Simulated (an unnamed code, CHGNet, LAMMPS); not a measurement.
**How well does each level of theory give the elastic constant C11 of fcc Pt?**

Reference value: 358 GPa (measured, 0 K, low-temperature values given for 0 K; zero-point effects included; as tabulated in Li et al. (2021), arXiv:2102.01972).

```
level (code)                         value (GPa)  cell (Å³/atom)  difference (%)
-----------------------------------  -----------  --------------  --------------
EAM u3 (LAMMPS)                              303           15.06           -15.4
Lennard-Jones jacobson2022 (LAMMPS)          700           15.05             +96
Morse jacobson2022 (LAMMPS)                  362           15.06            +1.1
CHGNet-r²SCAN (CHGNet)                       293           15.35           -18.2
LDA (unnamed code)                                 381           14.76            +6.4
PBE (unnamed code)                                 306           15.64           -14.5
PBEsol (unnamed code)                              357           15.04            -0.3
r²SCAN (unnamed code)                              329           15.29            -8.1
HSE06 (unnamed code)                               329           15.12            -8.1
```

Leaving aside EAM u3, Lennard-Jones jacobson2022, Morse jacobson2022, which can be fitted to such values or carry a doubt: Nearest, and too close to rank with a margin of 5.0 % (twice that across the reference) picked here for doubts on the reference and the settings, and for temperature and zero-point motion: PBEsol (-0.3 %), LDA (+6.4 %). CHGNet-r²SCAN (-18.2 %) misses by most. Within 20 %: CHGNet-r²SCAN, LDA, PBE, PBEsol, r²SCAN, HSE06. The least costly first-principles kind among them: DFT without exact exchange (LDA, PBE, PBEsol, r²SCAN).

The measured value isn't corrected to a static lattice, so vibrations enter the comparison.  Density-functional levels without +SOC have no spin–orbit coupling. HSE06: hybrids on metals are sensitive to the k mesh. Each level is taken at its own relaxed cell. Cutoffs and k meshes differ between the levels. The unnamed code's density-functional and Hartree–Fock values are scalar-relativistic unless marked +SOC, with PAW data made under PBE.

Empirical potentials (EAM u3, Lennard-Jones jacobson2022, Morse jacobson2022) are fitted to chosen data, which need not cover the solid at hand: agreement can be built in, and what lay outside the fit can be far off. Machine-learned potentials (CHGNet-r²SCAN) are trained on DFT data, which may include these solids.

Differences are worked out from the printed values.

The unnamed code is a first-principles code.
